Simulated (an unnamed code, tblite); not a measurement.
**Rutile TiO₂, cohesive energy**

Reference value: 6.67 eV/atom (measured, source: including zero-point vibrations (Debye, 530 K); free atoms averaged over J; as tabulated in Rościszewski et al. (1998), arXiv:cond-mat/9804139).

| level (code) | value (eV/atom) | cell (Å³/atom) |
|---|---|---|
| GFN2-xTB (tblite) | ? | 8.61 |
| LDA (unnamed code) | 8.09 | 10.06 |
| PBE (unnamed code) | 6.86 | 10.65 |
| r²SCAN (unnamed code) | 6.77 | 10.40 |
| Hartree–Fock (unnamed code) | 4.11 | 10.30 |

Question: Some entries are withheld; supply them.

Answer: 
- GFN2-xTB (tblite), value (eV/atom): 8.53

Errors against the reference: GFN2-xTB +1.86 eV/atom, LDA +1.42 eV/atom, PBE +0.19 eV/atom, r²SCAN +0.10 eV/atom, Hartree–Fock -2.56 eV/atom.

Leaving aside GFN2-xTB, which can be fitted to such values or carry a doubt: Closest of these to the reference: r²SCAN (+0.10 eV/atom). Farthest off: Hartree–Fock (-2.56 eV/atom). Within 0.5 eV/atom: PBE, r²SCAN.

GFN2-xTB: the free atoms are run in the same model without spin. GFN2-xTB: the method was fitted mainly to molecules. GFN2-xTB: the run uses a supercell at the zone centre in place of a k mesh. Hartree–Fock: the free atom's electronic state is in doubt. Each level is taken at its own relaxed cell. Cutoffs and k meshes differ between the levels. The unnamed code's density-functional and Hartree–Fock values are scalar-relativistic unless marked +SOC, with PAW data made under PBE.

Differences are worked out from the printed values.

The unnamed code is a quantum-chemistry and plane-wave program.
